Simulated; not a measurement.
# SiH₂ (singlet): the correlation ladder at scale of all distances = 1.730, cc-pVDZ

How much of the correlation energy of SiH₂ (singlet) does each wave-function method recover here?

Program: an electronic-structure code, Gaussian basis. Level of theory: cc-pVDZ, core rule «outside noble gas», up to 5 orbitals frozen. These are calculated values, not measurements.

To be run: UHF; CCSD(T) on RHF; CCSD(T) on UHF; BCCD(T) on RHF; CISD; CCSDT(Q) on RHF; CCSDT(Q) on UHF; CISDTQ; CCSDTQ on RHF; CASSCF and MRCISD+Q, 2 electrons in 2 orbitals; CASSCF and NEVPT2, 2 electrons in 2 orbitals; CASSCF and MRCISD+Q, 6 electrons in 6 orbitals; CASSCF and NEVPT2, 6 electrons in 6 orbitals; Full CI.

16 further runs of the same task are left out: 2 for a mislabelled method, 10 that didn't finish, 4 set aside as unsound or not needed.

## (1) What is computed

The geometry derives from a PBE0/def2-TZVP stationary point (not a proven minimum). All distances are scaled together.

3 atoms, charge 0, spin multiplicity 1.

Atoms are counted from 1 here; the program's logs count them from 0.

No contacts short enough for the rule that draws bonds.

In the tables R marks a restricted determinant and U an unrestricted one; 'pair' is the active space of 2 electrons in 2 orbitals; 'valence' is the active space of 6 electrons in 6 orbitals; energies count from the table's Hartree-Fock row.

## (2) UHF

Contents of in.yaml:

```yaml
crystal:
  periodic: [false, false, false]
  atoms:
    - {symbol: Si, position_ang: [0.000000, -0.123655, 0.000000]}
    - {symbol: H, position_ang: [0.000000, 1.722781, -1.885721]}
    - {symbol: H, position_ang: [0.000000, 1.722781, 1.885721]}
basis:
  gaussian: {orbitals: cc-pVDZ}
magnetization: {spin_polarized: true, initial_magnetization: 0}
hamiltonian: {xc: hf}
output: {orbitals: {seedname: orbitals}}
```

Started as:

```console
> dft run in.yaml --threads 1 --pin off --events-out ev --progress --plain --max-ram 2393MiB
```

The log of the run:

```text
Functional definition: HF
  name "HF"
  cite "Fock, Z. Phys. 61, 126 (1930) doi:10.1007/BF01340294"
  parent pbe
  exchange = exact_x
  correlation = 0
273 factors; integrals over basis functions are off by at most 7.4e-4 eV
mean field evaluation 1: about -7883.6033 eV, gradient 1.1e1 eV
mean field evaluation 2: about -7883.6043 eV, gradient 1.1e1 eV
mean field evaluation 4: about -7885.7074 eV, gradient 8.5e-1 eV
mean field evaluation 8: about -7885.7223 eV, gradient 8.8e-4 eV
mean field evaluation 16: about -7885.7137 eV, gradient 3.7e-1 eV
mean field evaluation 32: about -7887.5786 eV, gradient 7.7e-6 eV
mean field evaluation 64: about -7887.5613 eV, gradient 9.4e-1 eV
mean field evaluation 96: about -7882.3754 eV, gradient 6.6e0 eV
mean field evaluation 128: about -7887.2717 eV, gradient 1.0e0 eV
mean field evaluation 160: about -7887.3747 eV, gradient 4.4e-1 eV
mean field evaluation 192: about -7887.4181 eV, gradient 1.1e0 eV
mean field -7887.57855893 eV, -289.8631656478 hartree, gradient 7.2e-6 eV, S^2 1.568949; 12 other end points of the search recorded, 0 dependent functions left out
reference -7887.57855893 eV, -289.8631656478 hartree; 8, 8 occupied and 20, 20 virtual orbitals, 273 factors
Total energy: -7887.57855893 eV, -289.8631656478 hartree
```

Run time: 0.45 s. Hardware: 1 thread of Arm Neoverse V1, shared host.

From the report: ⟨S²⟩ of the determinant 1.569 (pure singlet: 0.00). The determinant is far from a pure spin state, so its energy mixes those of several spin states (harmless only where they are near-degenerate, as at dissociation).

The unrestricted solution breaks the spin symmetry, so the restricted determinant is unstable here.

## (3) CCSD(T) on RHF

in.yaml, as its differences from that of step 2:

```diff
@@ -8,4 +8,3 @@
   gaussian: {orbitals: cc-pVDZ}
-magnetization: {spin_polarized: true, initial_magnetization: 0}
-hamiltonian: {xc: hf}
-output: {orbitals: {seedname: orbitals}}
+magnetization: {spin_polarized: false}
+correlation: {method: ccsd_t, electrons: outside_noble_gas}
```

Launched as before.

The log of the run, cut to the lines that bear on the results:

```text
Functional definition: HF
  name "HF"
  cite "Fock, Z. Phys. 61, 126 (1930) doi:10.1007/BF01340294"
  parent pbe
[...]
273 factors; integrals over basis functions are off by at most 7.4e-4 eV
[...]
mean field -7885.72234890 eV, -289.7949511877 hartree, gradient 2.2e-6 eV, S^2 0.000000; 3 other end points of the search recorded, 0 dependent functions left out; unrestricted orbitals would lower it
determinant -7885.72234890 eV, -289.7949511877 hartree, with singles and doubles -7890.22350535 eV, -289.9603656360 hartree
determinant -7879.63326805 eV, -289.5711815936 hartree, with singles and doubles -7886.27503918 eV, -289.8152621807 hartree
[...]
unrestricted determinant -7887.57855893 eV, -289.8631656477 hartree, S^2 1.5690
5 core orbitals not correlated: weight in the atoms' cores, before any rotation towards them, 1.000 or more for the frozen orbitals, at most 0.000 for the correlated occupied ones
reference -7885.72234890 eV, -289.7949511877 hartree; 3, 3 occupied and 20, 20 virtual orbitals, 273 factors
second order -2.95136816 eV of doubles, -0.00000000 eV of singles
cycle   1  -4.49929390 eV  change    1.9e-3 eV  update   2.5e-3
[...]
cycle   9  -4.49805739 eV  change    2.5e-6 eV  update   2.1e-6
perturbative correction -0.24823332 eV, -0.0091224063 hartree
Total energy: -7890.46863961 eV, -289.9693741541 hartree
```

Run time: 0.69 s. Hardware: 1 thread of Arm Neoverse V1, shared host.

From the report: correlation -4.7463 eV; T1 0.055; largest double amplitude 0.21.

## (4) CCSD(T) on UHF

in.yaml, as its differences from that of step 3:

```diff
@@ -8,3 +8,3 @@
   gaussian: {orbitals: cc-pVDZ}
-magnetization: {spin_polarized: false}
+magnetization: {spin_polarized: true, initial_magnetization: 0}
 correlation: {method: ccsd_t, electrons: outside_noble_gas}
```

Same command.

The log of the run, cut to the lines that bear on the results:

```text
Functional definition: HF
  name "HF"
  cite "Fock, Z. Phys. 61, 126 (1930) doi:10.1007/BF01340294"
  parent pbe
[...]
273 factors; integrals over basis functions are off by at most 7.4e-4 eV
[...]
mean field -7887.57855893 eV, -289.8631656478 hartree, gradient 3.0e-6 eV, S^2 1.568949; 28 other end points of the search recorded, 0 dependent functions left out
determinant -7887.57855893 eV, -289.8631656478 hartree, with singles and doubles -7890.02923265 eV, -289.9532262459 hartree
determinant -7887.38025036 eV, -289.8558779423 hartree, with singles and doubles -7889.93015288 eV, -289.9495851315 hartree
determinant -7887.35730636 eV, -289.8550347658 hartree, with singles and doubles -7889.45194520 eV, -289.9320113234 hartree
determinant -7887.29463357 eV, -289.8527315835 hartree, with singles and doubles -7889.39070967 eV, -289.9297609591 hartree
[...]
determinant -7886.67068336 eV, -289.8298018360 hartree, with singles and doubles -7890.00596051 eV, -289.9523710106 hartree
determinant -7886.67068336 eV, -289.8298018360 hartree, with singles and doubles -7890.15047937 eV, -289.9576819808 hartree
determinant -7885.72234890 eV, -289.7949511877 hartree, with singles and doubles -7890.22369531 eV, -289.9603726171 hartree
5 core orbitals not correlated: weight in the atoms' cores, before any rotation towards them, 1.000 or more for the frozen orbitals, at most 0.000 for the correlated occupied ones
reference -7887.57855893 eV, -289.8631656478 hartree; 3, 3 occupied and 20, 20 virtual orbitals, 273 factors
second order -1.44568416 eV of doubles, -0.00000000 eV of singles
cycle   1  -2.52472646 eV  change   -3.6e-7 eV  update   2.9e-6
perturbative correction -0.15325124 eV, -0.0056318791 hartree
WARN: the results are in doubt because among natural orbitals full CI differs from the method by -0.121 eV
Total energy: -7890.25653662 eV, -289.9615795130 hartree
In doubt: among natural orbitals full CI differs from the method by -0.121 eV
```

It took 6 s on 1 thread of Arm Neoverse V1, shared host.

From the report: ⟨S²⟩ of the determinant 1.569 (pure singlet: 0.00); correlation -2.6780 eV; T1 0.111; largest double amplitude 0.18. The determinant is far from a pure spin state, so its energy mixes those of several spin states (harmless only where they are near-degenerate, as at dissociation). Mind the lines of doubt at the end of the log.

## (5) BCCD(T) on RHF

in.yaml, as its differences from that of step 4:

```diff
@@ -8,3 +8,3 @@
   gaussian: {orbitals: cc-pVDZ}
-magnetization: {spin_polarized: true, initial_magnetization: 0}
-correlation: {method: ccsd_t, electrons: outside_noble_gas}
+magnetization: {spin_polarized: false}
+correlation: {method: bccd_t, electrons: outside_noble_gas}
```

Launched as before.

The log of the run, cut to the lines that bear on the results:

```text
Functional definition: HF
  name "HF"
  cite "Fock, Z. Phys. 61, 126 (1930) doi:10.1007/BF01340294"
  parent pbe
[...]
273 factors; integrals over basis functions are off by at most 7.4e-4 eV
[...]
mean field -7885.72234890 eV, -289.7949511877 hartree, gradient 2.2e-6 eV, S^2 0.000000; 3 other end points of the search recorded, 0 dependent functions left out; unrestricted orbitals would lower it
determinant -7885.72234890 eV, -289.7949511877 hartree, with singles and doubles -7890.22350535 eV, -289.9603656360 hartree
determinant -7879.63326805 eV, -289.5711815936 hartree, with singles and doubles -7886.27503918 eV, -289.8152621807 hartree
[...]
unrestricted determinant -7887.57855893 eV, -289.8631656477 hartree, S^2 1.5690
5 core orbitals not correlated: weight in the atoms' cores, before any rotation towards them, 1.000 or more for the frozen orbitals, at most 0.000 for the correlated occupied ones
reference -7885.72234890 eV, -289.7949511877 hartree; 3, 3 occupied and 20, 20 virtual orbitals, 273 factors
second order -2.95136816 eV of doubles, -0.00000000 eV of singles
cycle   1  -4.48834096 eV  change    1.3e-2 eV  update   5.7e-2
[...]
cycle  11  -4.47051068 eV  change   -7.1e-8 eV  update   4.2e-6
perturbative correction -0.27495974 eV, -0.0101045840 hartree
Total energy: -7890.46781932 eV, -289.9693440090 hartree
```

It took 0.78 s on 1 thread of Arm Neoverse V1, shared host.

From the report: correlation -4.7455 eV; largest double amplitude 0.21.

## (6) CISD

in.yaml, as its differences from that of step 5:

```diff
@@ -8,3 +8,2 @@
   gaussian: {orbitals: cc-pVDZ}
-magnetization: {spin_polarized: false}
-correlation: {method: bccd_t, electrons: outside_noble_gas}
+correlation: {active_space: {ras: {orbitals: [3, 0, 20], electrons: 6, max_holes: 2, max_particles: 2}, fixed_orbitals: true}}
```

Same command.

The log of the run:

```text
Functional definition: HF
  name "HF"
  cite "Fock, Z. Phys. 61, 126 (1930) doi:10.1007/BF01340294"
  parent pbe
  exchange = exact_x
  correlation = 0
273 factors; integrals over basis functions are off by at most 7.4e-4 eV
mean field evaluation 1: about -7883.6033 eV, gradient 1.5e1 eV
mean field evaluation 2: about -7883.6043 eV, gradient 1.5e1 eV
mean field evaluation 4: about -7885.7074 eV, gradient 1.2e0 eV
mean field evaluation 8: about -7885.7223 eV, gradient 1.2e-3 eV
mean field evaluation 16: about -7879.6333 eV, gradient 3.9e-2 eV
mean field evaluation 32: about -7883.0144 eV, gradient 1.9e1 eV
mean field -7885.72234890 eV, -289.7949511877 hartree, gradient 2.2e-6 eV, S^2 0.000000; 3 other end points of the search recorded, 0 dependent functions left out
reference -7885.72234890 eV, -289.7949511877 hartree; 8, 8 occupied and 20, 20 virtual orbitals, 273 factors
state -7889.71609815 eV, -289.9417187652 hartree
Total energy: -7889.71609815 eV, -289.9417187652 hartree
```

Wall time 0.45 s (1 thread of Arm Neoverse V1, shared host).

From the report: 1,417 determinants.

## (7) CCSDT(Q) on RHF

in.yaml, as its differences from that of step 6:

```diff
@@ -8,2 +8,3 @@
   gaussian: {orbitals: cc-pVDZ}
-correlation: {active_space: {ras: {orbitals: [3, 0, 20], electrons: 6, max_holes: 2, max_particles: 2}, fixed_orbitals: true}}
+magnetization: {spin_polarized: false}
+correlation: {method: ccsdt_q, electrons: outside_noble_gas}
```

The command is unchanged.

The log of the run, cut to the lines that bear on the results:

```text
Functional definition: HF
  name "HF"
  cite "Fock, Z. Phys. 61, 126 (1930) doi:10.1007/BF01340294"
  parent pbe
[...]
490 factors; integrals over basis functions are off by at most 1.2e-7 eV
[...]
mean field -7885.72234413 eV, -289.7949510121 hartree, gradient 3.3e-6 eV, S^2 0.000000; 3 other end points of the search recorded, 0 dependent functions left out; unrestricted orbitals would lower it
determinant -7885.72234413 eV, -289.7949510121 hartree, with singles and doubles -7890.22352904 eV, -289.9603665065 hartree
determinant -7879.63327844 eV, -289.5711819754 hartree, with singles and doubles -7886.27508614 eV, -289.8152639065 hartree
[...]
unrestricted determinant -7887.57857314 eV, -289.8631661702 hartree, S^2 1.5689
5 core orbitals not correlated: weight in the atoms' cores, before any rotation towards them, 1.000 or more for the frozen orbitals, at most 0.000 for the correlated occupied ones
reference -7885.72234413 eV, -289.7949510121 hartree; 3, 3 occupied and 20, 20 virtual orbitals, 490 factors
second order -2.95146981 eV of doubles, -0.00000000 eV of singles
cycle   1  -3.67068006 eV  change   -7.2e-1 eV  update   1.5e-1
[...]
cycle  19  -4.79471214 eV  change   -2.7e-7 eV  update   3.7e-7
perturbative correction 0.00413109 eV, 0.0001518146 hartree
Total energy: -7890.51292518 eV, -289.9710016185 hartree
```

Wall time 1.3 s (1 thread of Arm Neoverse V1, shared host).

From the report: correlation -4.7906 eV; T1 0.054; largest double amplitude 0.24.

## (8) CCSDT(Q) on UHF

in.yaml, as its differences from that of step 7:

```diff
@@ -8,3 +8,3 @@
   gaussian: {orbitals: cc-pVDZ}
-magnetization: {spin_polarized: false}
+magnetization: {spin_polarized: true, initial_magnetization: 0}
 correlation: {method: ccsdt_q, electrons: outside_noble_gas}
```

Same command.

The log of the run, cut to the lines that bear on the results:

```text
Functional definition: HF
  name "HF"
  cite "Fock, Z. Phys. 61, 126 (1930) doi:10.1007/BF01340294"
  parent pbe
[...]
490 factors; integrals over basis functions are off by at most 1.2e-7 eV
[...]
mean field -7887.57857314 eV, -289.8631661703 hartree, gradient 3.1e-6 eV, S^2 1.568951; 28 other end points of the search recorded, 0 dependent functions left out
determinant -7887.57857314 eV, -289.8631661703 hartree, with singles and doubles -7890.02925442 eV, -289.9532270459 hartree
determinant -7887.38027212 eV, -289.8558787422 hartree, with singles and doubles -7889.93017881 eV, -289.9495860845 hartree
determinant -7887.35732127 eV, -289.8550353140 hartree, with singles and doubles -7889.45196876 eV, -289.9320121895 hartree
determinant -7887.29465081 eV, -289.8527322168 hartree, with singles and doubles -7889.39073444 eV, -289.9297618697 hartree
[...]
determinant -7885.18193660 eV, -289.7750914019 hartree, with no singles and doubles
determinant -7886.67068903 eV, -289.8298020443 hartree, with singles and doubles -7890.00598330 eV, -289.9523718481 hartree
determinant -7886.67068903 eV, -289.8298020443 hartree, with singles and doubles -7890.15050701 eV, -289.9576829965 hartree
determinant -7885.72234413 eV, -289.7949510121 hartree, with singles and doubles -7890.22371866 eV, -289.9603734751 hartree
5 core orbitals not correlated: weight in the atoms' cores, before any rotation towards them, 1.000 or more for the frozen orbitals, at most 0.000 for the correlated occupied ones
reference -7887.57857314 eV, -289.8631661703 hartree; 3, 3 occupied and 20, 20 virtual orbitals, 490 factors
second order -1.44570043 eV of doubles, -0.00000000 eV of singles
cycle   1  -1.85046020 eV  change   -4.0e-1 eV  update   7.3e-2
[...]
cycle  28  -2.86259223 eV  change   -5.8e-7 eV  update   1.7e-7
perturbative correction -0.02205781 eV, -0.0008106096 hartree
Total energy: -7890.46322318 eV, -289.9691751039 hartree
```

Run time: 12 s. Hardware: 1 thread of Arm Neoverse V1, shared host.

From the report: ⟨S²⟩ of the determinant 1.569 (pure singlet: 0.00); correlation -2.8847 eV; T1 0.160; largest double amplitude 0.27. The determinant is far from a pure spin state, so its energy mixes those of several spin states (harmless only where they are near-degenerate, as at dissociation).

## (9) CISDTQ

in.yaml, as its differences from that of step 8:

```diff
@@ -8,3 +8,2 @@
   gaussian: {orbitals: cc-pVDZ}
-magnetization: {spin_polarized: true, initial_magnetization: 0}
-correlation: {method: ccsdt_q, electrons: outside_noble_gas}
+correlation: {active_space: {ras: {orbitals: [3, 0, 20], electrons: 6, max_holes: 4, max_particles: 4}, fixed_orbitals: true}}
```

Launched as before.

The log of the run:

```text
Functional definition: HF
  name "HF"
  cite "Fock, Z. Phys. 61, 126 (1930) doi:10.1007/BF01340294"
  parent pbe
  exchange = exact_x
  correlation = 0
273 factors; integrals over basis functions are off by at most 7.4e-4 eV
mean field evaluation 1: about -7883.6033 eV, gradient 1.5e1 eV
mean field evaluation 2: about -7883.6043 eV, gradient 1.5e1 eV
mean field evaluation 4: about -7885.7074 eV, gradient 1.2e0 eV
mean field evaluation 8: about -7885.7223 eV, gradient 1.2e-3 eV
mean field evaluation 16: about -7879.6333 eV, gradient 3.9e-2 eV
mean field evaluation 32: about -7883.0144 eV, gradient 1.9e1 eV
mean field -7885.72234890 eV, -289.7949511877 hartree, gradient 2.2e-6 eV, S^2 0.000000; 3 other end points of the search recorded, 0 dependent functions left out
reference -7885.72234890 eV, -289.7949511877 hartree; 8, 8 occupied and 20, 20 virtual orbitals, 273 factors
state -7890.46025769 eV, -289.9690661239 hartree
Total energy: -7890.46025769 eV, -289.9690661239 hartree
```

Run time: 1.1 s. Hardware: 1 thread of Arm Neoverse V1, shared host.

From the report: 136,593 determinants.

## (10) CCSDTQ on RHF

in.yaml, as its differences from that of step 9:

```diff
@@ -8,2 +8,3 @@
   gaussian: {orbitals: cc-pVDZ}
-correlation: {active_space: {ras: {orbitals: [3, 0, 20], electrons: 6, max_holes: 4, max_particles: 4}, fixed_orbitals: true}}
+magnetization: {spin_polarized: false}
+correlation: {method: ccsdtq, electrons: outside_noble_gas}
```

Launched as before.

The log of the run, cut to the lines that bear on the results:

```text
Functional definition: HF
  name "HF"
  cite "Fock, Z. Phys. 61, 126 (1930) doi:10.1007/BF01340294"
  parent pbe
[...]
490 factors; integrals over basis functions are off by at most 1.2e-7 eV
[...]
mean field -7885.72234413 eV, -289.7949510121 hartree, gradient 3.3e-6 eV, S^2 0.000000; 3 other end points of the search recorded, 0 dependent functions left out; unrestricted orbitals would lower it
determinant -7885.72234413 eV, -289.7949510121 hartree, with singles and doubles -7890.22352904 eV, -289.9603665065 hartree
determinant -7879.63327844 eV, -289.5711819754 hartree, with singles and doubles -7886.27508614 eV, -289.8152639065 hartree
[...]
unrestricted determinant -7887.57857314 eV, -289.8631661702 hartree, S^2 1.5689
5 core orbitals not correlated: weight in the atoms' cores, before any rotation towards them, 1.000 or more for the frozen orbitals, at most 0.000 for the correlated occupied ones
reference -7885.72234413 eV, -289.7949510121 hartree; 3, 3 occupied and 20, 20 virtual orbitals, 490 factors
second order -2.95146981 eV of doubles, -0.00000000 eV of singles
cycle   1  -3.67068006 eV  change   -7.2e-1 eV  update   1.5e-1
[...]
cycle  23  -4.78476572 eV  change   -4.9e-7 eV  update   3.2e-7
Total energy: -7890.50710985 eV, -289.9707879090 hartree
```

Run time: 7.5 s. Hardware: 1 thread of Arm Neoverse V1, shared host.

From the report: correlation -4.7848 eV; T1 0.053; largest double amplitude 0.24.

## (11) CASSCF and MRCISD+Q, 2 electrons in 2 orbitals

in.yaml, as its differences from that of step 10:

```diff
@@ -8,3 +8,2 @@
   gaussian: {orbitals: cc-pVDZ}
-magnetization: {spin_polarized: false}
-correlation: {method: ccsdtq, electrons: outside_noble_gas}
+correlation: {method: fic_mrcisd_q, electrons: outside_noble_gas, active_space: {window: {electrons: 2, orbitals: 2}}}
```

Launched as before.

The log of the run, cut to the lines that bear on the results:

```text
Functional definition: HF
  name "HF"
  cite "Fock, Z. Phys. 61, 126 (1930) doi:10.1007/BF01340294"
  parent pbe
[...]
273 factors; integrals over basis functions are off by at most 7.4e-4 eV
[...]
mean field -7885.72234890 eV, -289.7949511877 hartree, gradient 2.2e-6 eV, S^2 0.000000; 3 other end points of the search recorded, 0 dependent functions left out; unrestricted orbitals would lower it
reference -7885.72234890 eV, -289.7949511877 hartree; 8, 8 occupied and 20, 20 virtual orbitals, 273 factors
state -7887.13276177 eV, -289.8467829043 hartree
contracted CI cycle   1: correlation 0.00000000 eV, 0.0000000000 hartree, residual 9.52e0 eV
contracted CI cycle   2: correlation -2.71456714 eV, -0.0997585023 hartree, residual 2.49e0 eV
contracted CI cycle   3: correlation -2.95856859 eV, -0.1087253904 hartree, residual 1.10e0 eV
contracted CI cycle   4: correlation -3.00176554 eV, -0.1103128490 hartree, residual 4.28e-1 eV
[...]
contracted CI cycle   9: correlation -3.62989764 eV, -0.1333962777 hartree, residual 1.30e-2 eV
contracted CI cycle  10: correlation -3.62990372 eV, -0.1333965011 hartree, residual 5.84e-3 eV
contracted CI cycle  11: correlation -3.62990496 eV, -0.1333965469 hartree, residual 2.51e-3 eV
contracted CI cycle  12: correlation -3.62990522 eV, -0.1333965564 hartree, residual 1.34e-3 eV
contracted CI cycle  13: correlation -3.62990529 eV, -0.1333965588 hartree, residual 6.65e-4 eV
state -7886.19083126 eV, -289.8121675967 hartree; corrected -7890.71229416 eV, -289.9783282936 hartree
state -7886.19083126 eV, -289.8121675967 hartree; corrected -7890.71229416 eV, -289.9783282936 hartree
the orbitals are reached from a further start. From the first start the search ends at -7887.13275668 eV, -289.8467827173 hartree
WARN: the results are in doubt because another end's mean lies 0.942 eV lower, and its corrected mean 0.029 eV higher
Total energy: -7890.71229416 eV, -289.9783282936 hartree
In doubt: another end's mean lies 0.942 eV lower, and its corrected mean 0.029 eV higher
```

Wall time 0.69 s (1 thread of Arm Neoverse V1, shared host).

From the report: 2 determinants; active occupations 1.94, 0.06. Mind the lines of doubt at the end of the log.

(Continued in part 2 of 2.)
